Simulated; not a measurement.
2H WS₂ was calculated with PBE (PAW).

Settings: plane-wave cutoff 520 eV, 12×12×4 k mesh (along the axes of the cell as run), no spin polarisation, scalar-relativistic PAW data made under PBE.

Cell (measured lattice):

```cif
data_S4W2
_chemical_formula_sum 'W2 S4'
_space_group_name_H-M_alt 'P63/mmc'
_space_group_IT_number 194
_space_group_name_Hall '-P 6c 2c'
_cell_length_a 3.15300
_cell_length_b 3.15300
_cell_length_c 12.32300
_cell_angle_alpha 90.000
_cell_angle_beta 90.000
_cell_angle_gamma 120.000
loop_
_atom_site_label
_atom_site_type_symbol
_atom_site_symmetry_multiplicity
_atom_site_Wyckoff_symbol
_atom_site_fract_x
_atom_site_fract_y
_atom_site_fract_z
_atom_site_occupancy
W1 W 2 c 0.33333 0.66667 0.25000 1
S1 S 4 f 0.66667 0.33333 0.12206 1
```

### Question
Predict the elastic constant C13, elastic constant C33, elastic constant C12, elastic constant C11, elastic constant C44 and elastic constant C66.

### Answer

- elastic constant C13 = 15.8 GPa
- elastic constant C33 = 60.6 GPa
- elastic constant C12 = 59.3 GPa
- elastic constant C11 = 257 GPa
- elastic constant C44 = 17.0 GPa
- elastic constant C66 = 98.7 GPa

Measured, for comparison: elastic constant C33 60 ± 5 GPa (temperature not stated, not corrected to a static lattice; as tabulated in Björkman et al. (2012), arXiv:1206.3542). Computed (rounded) less measured: elastic constant C33 +1 % (inside the measured uncertainty). This match doesn't show that PBE describes the bonding between layers: PBE lacks long-range dispersion, and the layer spacing was held at the measured one. At PBE's own, wider spacing C33 would be much lower.

Note: the cell isn't this level's own, so it is under compression (about 4.0 GPa in the plane and 3.4 GPa along c), which shifts the stiffness.

Elastic constants are with the ions relaxed.

Spin–orbit coupling is not included.

Static lattice: no zero-point or thermal effects.

The result took roughly 18 core-minutes.
